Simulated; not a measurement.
# A workflow on H2CO (formaldehyde)

Aim: a series of 8 runs (r2SCAN50/STO-3G, U-r2SCAN50/STO-3G) of CH2O. 

Program for the calculation: unnamed code.

5 further runs of the same task are left out: 5 for a known fault of the program.

**What was measured.**

NIST CCCBDB quotes, for the gas: vertical ionisation energy 10.88 eV.

The results are compared with them further down.

## (1) The molecule

H2CO has 4 atoms, charge 0, and is taken as a singlet. SMILES: `C=O`. The shape is that of a PBE0-D4/def2-TZVP optimisation.

Bond lengths: C1–O2 1.195 Å, C1–H3 1.109 Å, C1–H4 1.109 Å. Angles: O2–C1–H3 122.0°, O2–C1–H4 122.0°, H3–C1–H4 116.0°.

## (2) The energy at r2SCAN50/STO-3G (run 1)

in.yaml

```yaml
crystal:
  periodic: [false, false, false]
  atoms:
    - {symbol: C, position_ang: [-0.002800, -0.002200, -0.003300]}
    - {symbol: O, position_ang: [0.692000, 0.544400, 0.801300]}
    - {symbol: H, position_ang: [-0.544800, 0.559700, -0.790500]}
    - {symbol: H, position_ang: [-0.144300, -1.101900, -0.007500]}
basis:
  gaussian: {orbitals: STO-3G}
output: {orbitals: {seedname: orbitals}}
hamiltonian: {xc: {name: r2SCAN50}}
```

Launch:

```
$ dft run in.yaml --threads 1 --pin off --max-ram 2610MiB --events-out events.jsonl --progress --plain --runs-dir runs
```

Output:

```text
Warning: RAYON_NUM_THREADS=1 ignored (pool sized by the plan → 1); use --threads N
Functional definition: r2SCAN50
  name "r2SCAN50"
  parameter a = 0.5
  parameter k0 = 0.174
  parameter k1 = 0.065
  parameter a1 = 4.9479
  exchange = (1 - a)*r2scan_x(k0 = k0, k1 = k1, a1 = a1) + a*exact_x
  correlation = r2scan_c
165 factors; integrals over basis functions are off by at most 1.6e-5 eV
mean field evaluation 1: about -3069.5637 eV, gradient 2.7e1 eV
mean field evaluation 2: about -3068.3728 eV, gradient 3.8e1 eV
mean field evaluation 4: about -3071.8212 eV, gradient 3.7e-1 eV
mean field evaluation 8: about -3071.8225 eV, gradient 1.5e-3 eV
mean field -3071.82252681 eV, -112.8873957042 hartree, gradient 1.7e-5 eV, S^2 0.000000; 0 other end points of the search recorded, 0 dependent functions left out
reference -3071.82252852 eV, -112.8873957669 hartree; 8, 8 occupied and 4, 4 virtual orbitals, 165 factors
Total energy: -3071.82252852 eV, -112.8873957669 hartree
```

It took 0.6 s on 1 thread of Intel Xeon Platinum 8259CL at 2.50GHz (Skylake/Cascade Lake), shared host.

## (3) The energy at U-r2SCAN50/STO-3G (fill excite 0 0, maximum overlap yes) (run 2)

input.yaml

```yaml
crystal:
  periodic: [false, false, false]
  atoms:
    - {symbol: C, position_ang: [-0.002800, -0.002200, -0.003300]}
    - {symbol: O, position_ang: [0.692000, 0.544400, 0.801300]}
    - {symbol: H, position_ang: [-0.544800, 0.559700, -0.790500]}
    - {symbol: H, position_ang: [-0.144300, -1.101900, -0.007500]}
basis:
  gaussian: {orbitals: STO-3G, initial_orbitals: start.molden, maximum_overlap: true}
hamiltonian: {xc: {name: r2SCAN50}}
output: {orbitals: {seedname: orbitals}}
magnetization: {spin_polarized: true}
```

Launch:

```
$ dft run input.yaml --threads 1 --pin off --max-ram 2610MiB --events-out events.jsonl --progress --plain --runs-dir runs
```

Output:

```text
Warning: RAYON_NUM_THREADS=1 ignored (pool sized by the plan → 1); use --threads N
Functional definition: r2SCAN50
  name "r2SCAN50"
  parameter a = 0.5
  parameter k0 = 0.174
  parameter k1 = 0.065
  parameter a1 = 4.9479
  exchange = (1 - a)*r2scan_x(k0 = k0, k1 = k1, a1 = a1) + a*exact_x
  correlation = r2scan_c
these checks for a lower state are left out or cut short: stability, starts, cluster_reference, orbital_swaps, neighbouring_geometries, increment
165 factors; integrals over basis functions are off by at most 1.6e-5 eV
mean field evaluation 1: about -3067.6505 eV, gradient 1.0e1 eV
mean field evaluation 2: about -3068.3673 eV, gradient 6.3e0 eV
mean field evaluation 4: about -3068.7129 eV, gradient 5.7e-1 eV
mean field evaluation 8: about -3068.7347 eV, gradient 2.8e-3 eV
mean field evaluation 16: about -3068.7347 eV, gradient 3.6e-6 eV
mean field -3068.73468859 eV, -112.7739197425 hartree, gradient 2.7e-6 eV, S^2 1.015182; 0 other end points of the search recorded, 0 dependent functions left out
reference -3068.73469045 eV, -112.7739198111 hartree; 8, 8 occupied and 4, 4 virtual orbitals, 165 factors
Total energy: -3068.73469045 eV, -112.7739198111 hartree
Checks for a lower state left out: stability, starts, cluster_reference, orbital_swaps, neighbouring_geometries, increment
```

Wall time 2.1 s (1 thread of Intel Xeon Platinum 8259CL at 2.50GHz (Skylake/Cascade Lake), shared host).

Runs 3 to 5 aren't shown in full; the table further down has their settings and results.

## (4) The doublet cation: the energy at U-r2SCAN50/STO-3G (fill hole 1, maximum overlap yes) (run 6)

run.yaml

```yaml
crystal:
  periodic: [false, false, false]
  atoms:
    - {symbol: C, position_ang: [-0.002800, -0.002200, -0.003300]}
    - {symbol: O, position_ang: [0.692000, 0.544400, 0.801300]}
    - {symbol: H, position_ang: [-0.544800, 0.559700, -0.790500]}
    - {symbol: H, position_ang: [-0.144300, -1.101900, -0.007500]}
basis:
  gaussian:
    orbitals: STO-3G
    initial_orbitals: start.molden
    maximum_overlap: true
total_charge: 1
magnetization:
  spin_polarized: true
  initial_magnetization: 1
hamiltonian:
  xc: {name: r2SCAN50}
```

Launch:

```
$ dft run run.yaml --threads 1 --pin off --max-ram 2610MiB --events-out events.jsonl --progress --plain --runs-dir runs
```

Output:

```text
Warning: RAYON_NUM_THREADS=1 ignored (pool sized by the plan → 1); use --threads N
Functional definition: r2SCAN50
  name "r2SCAN50"
  parameter a = 0.5
  parameter k0 = 0.174
  parameter k1 = 0.065
  parameter a1 = 4.9479
  exchange = (1 - a)*r2scan_x(k0 = k0, k1 = k1, a1 = a1) + a*exact_x
  correlation = r2scan_c
these checks for a lower state are left out or cut short: stability, starts, cluster_reference, orbital_swaps, neighbouring_geometries, increment
164 factors; integrals over basis functions are off by at most 1.6e-5 eV
mean field evaluation 1: about -2768.4987 eV, gradient 4.0e1 eV
mean field evaluation 2: about -2771.6024 eV, gradient 2.9e1 eV
mean field evaluation 4: about -2776.2254 eV, gradient 5.7e-1 eV
mean field evaluation 8: about -2776.2593 eV, gradient 1.9e-1 eV
mean field evaluation 16: about -2776.2612 eV, gradient 6.8e-5 eV
mean field -2776.26121027 eV, -102.0257176601 hartree, gradient 9.8e-7 eV, S^2 0.781744; 0 other end points of the search recorded, 0 dependent functions left out
reference -2776.26121209 eV, -102.0257177267 hartree; 8, 7 occupied and 4, 5 virtual orbitals, 164 factors
Total energy: -2776.26121209 eV, -102.0257177267 hartree
Checks for a lower state left out: stability, starts, cluster_reference, orbital_swaps, neighbouring_geometries, increment
```

Wall time 3 s (1 thread of Intel Xeon Platinum 8259CL at 2.50GHz (Skylake/Cascade Lake), shared host).

Run 7 isn't shown in full; the table further down has it.

## (5) The doublet cation: the energy at U-r2SCAN50/STO-3G (run 8)

job.yaml

```yaml
crystal:
  periodic: [false, false, false]
  atoms:
    - symbol: C
      position_ang: [-0.002800, -0.002200, -0.003300]
    - symbol: O
      position_ang: [0.692000, 0.544400, 0.801300]
    - symbol: H
      position_ang: [-0.544800, 0.559700, -0.790500]
    - symbol: H
      position_ang: [-0.144300, -1.101900, -0.007500]
basis:
  gaussian:
    orbitals: STO-3G
total_charge: 1
magnetization:
  spin_polarized: true
  initial_magnetization: 1
hamiltonian:
  xc: {name: r2SCAN50}
```

Launch:

```
$ dft run job.yaml --threads 1 --pin off --max-ram 2610MiB --events-out events.jsonl --progress --plain --runs-dir runs
```

Output:

```text
Warning: RAYON_NUM_THREADS=1 ignored (pool sized by the plan → 1); use --threads N
Functional definition: r2SCAN50
  name "r2SCAN50"
  parameter a = 0.5
  parameter k0 = 0.174
  parameter k1 = 0.065
  parameter a1 = 4.9479
  exchange = (1 - a)*r2scan_x(k0 = k0, k1 = k1, a1 = a1) + a*exact_x
  correlation = r2scan_c
164 factors; integrals over basis functions are off by at most 1.6e-5 eV
mean field evaluation 1: about -3058.2453 eV, gradient 2.6e1 eV
mean field evaluation 2: about -3054.2642 eV, gradient 4.1e1 eV
mean field evaluation 4: about -3063.0006 eV, gradient 8.7e-1 eV
mean field evaluation 8: about -3063.0207 eV, gradient 1.2e-1 eV
mean field evaluation 16: about -3063.0215 eV, gradient 3.2e-5 eV
mean field -3063.02149789 eV, -112.5639638567 hartree, gradient 3.2e-5 eV, S^2 0.779865; 0 other end points of the search recorded, 0 dependent functions left out
reference -3063.02149984 eV, -112.5639639286 hartree; 8, 7 occupied and 4, 5 virtual orbitals, 164 factors
Total energy: -3063.02149984 eV, -112.5639639286 hartree
```

It took 0.95 s on 1 thread of Intel Xeon Platinum 8259CL at 2.50GHz (Skylake/Cascade Lake), shared host; peak memory 0.11 GiB.

## (6) The series

```
run                                                     level         starting guess  maximum overlap       partner  energy (Eh)  wall time
  1                                           r2SCAN50/STO-3G                      –                –          base  -112.887396      0.6 s
  2  U-r2SCAN50/STO-3G (fill excite 0 0, maximum overlap yes)  ground-state orbitals              yes       excited  -112.773920      2.1 s
  3                                         U-r2SCAN50/STO-3G                      –                –       triplet  -112.780733     0.93 s
  4  U-r2SCAN50/STO-3G (fill excite 1 2, maximum overlap yes)  ground-state orbitals              yes       excited  -112.160769      2.2 s
  5      U-r2SCAN50/STO-3G (fill hole 0, maximum overlap yes)  ground-state orbitals              yes     core hole   -92.924381      2.7 s
  6      U-r2SCAN50/STO-3G (fill hole 1, maximum overlap yes)  ground-state orbitals              yes     core hole  -102.025718        3 s
  7      U-r2SCAN50/STO-3G (fill hole 5, maximum overlap yes)  ground-state orbitals              yes  valence hole  -112.368531      2.6 s
  8                                         U-r2SCAN50/STO-3G                      –                –        cation  -112.563964     0.95 s
```

## (7) Summary of results

```
                                          quantity          value
               doublet cation, run 8: total energy  -112.56396 Eh
                       doublet cation, run 8: ⟨S²⟩          0.780
vertical ionisation energy (to the doublet cation)       8.801 eV
  vertical energy of the triplet above the singlet       2.902 eV
```

**Reading.** Removing an electron at fixed nuclei costs 8.80 eV (849 kJ/mol). −ε(HOMO) before ionisation, 6.86 eV, is 1.94 eV below this ionisation energy. The measured vertical value is 10.88 eV (NIST CCCBDB): this level is 2.08 eV (19 %) too low. In a minimal basis such a difference can be off by several eV, whatever the method. At this shape the triplet lies 2.90 eV (67 kcal/mol) above the singlet. In runs 1, 2, 3, 4, 5, 6, 7, 8 the basis is minimal, so the values are rough. Spin contamination of the reference: run 2 ⟨S²⟩ = 1.02, run 4 ⟨S²⟩ = 1.01. Where it is this large, the reference is a mixture of spin states, and values that rest on it are in doubt. All runs together took 15 s, the longest 3 s.
